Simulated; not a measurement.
In the unnamed program at the PBE level (PAW), La2O3 in the La2O3 or Ni2Al3 type structure (P-3m1) relaxes to a = 3.940 Å, c = 6.188 Å. O on 2d has 4 nearest neighbours from 2.37 Å (tetrahedral); O on 1a has 6 nearest neighbours from 2.74 Å (octahedral). Against the elements it lies at -3.38 eV/atom, with no fitted shifts.

It is gapped at this level: 3.83 eV (indirect). The valence maximum lies on the H–A line, 26 % of the way from H and the conduction minimum at M (3 equivalent valleys). HSE06 on the same cell gives 5.29 eV. Gap from PBE with spin–orbit coupling: 3.82 eV. Electrons at the band edge weigh 0.74, 2.4, 4.5 mₑ (principal values). The hole mass is 1.3, 1.4, 5.0 mₑ (principal values).

The bulk modulus is 108 GPa. The relaxed-ion elastic constants in GPa are C11 = 196, C12 = 118, C13 = 77.5, C14 = 32.4, C33 = 129, C44 = 55.8. The elastic constants imply a Debye temperature near 311 K. Perturbation theory gives ε∞ = 4.81 (xx = yy), 4.69 (zz). Letting the ions move raises it to ε0 = 30.7 (xx = yy), 31.1 (zz). Born charges are La +4.08, O -2.75 to -2.66 e. The phonon dispersion is stable (no imaginary branch). Without the LO–TO term the highest mode at Γ lies at 426 cm⁻¹. Bader charges are La +2.02, O -1.39 to -1.32 e.

Measured, for comparison: gap (eV) 5.50 [optical gap; temperature not stated; phase assumed; as given in arXiv:1208.0503] against 3.83 (3.82 with spin–orbit coupling); HSE06 5.29; a (Å) 3.934 [room temperature; 300 K; as given in Juan A. Santana, Jaron T. Krogel, Paul R. C. Kent et al., The Journal of Chemical Physics (2016), arXiv:1608.06321] against 3.940; c (Å) 6.130 [temperature not stated; as given in arXiv:1107.4261] against 6.188. The calculation is for a static lattice.

The PBE relaxation kept the symmetry of its start. The references are the lowest solids computed at this level, not always the standard phases (solids in place of the gases). Scalar-relativistic: spin–orbit coupling is off unless named, which matters more the heavier the elements.

Potentials: the later of the program's two PAW sets.
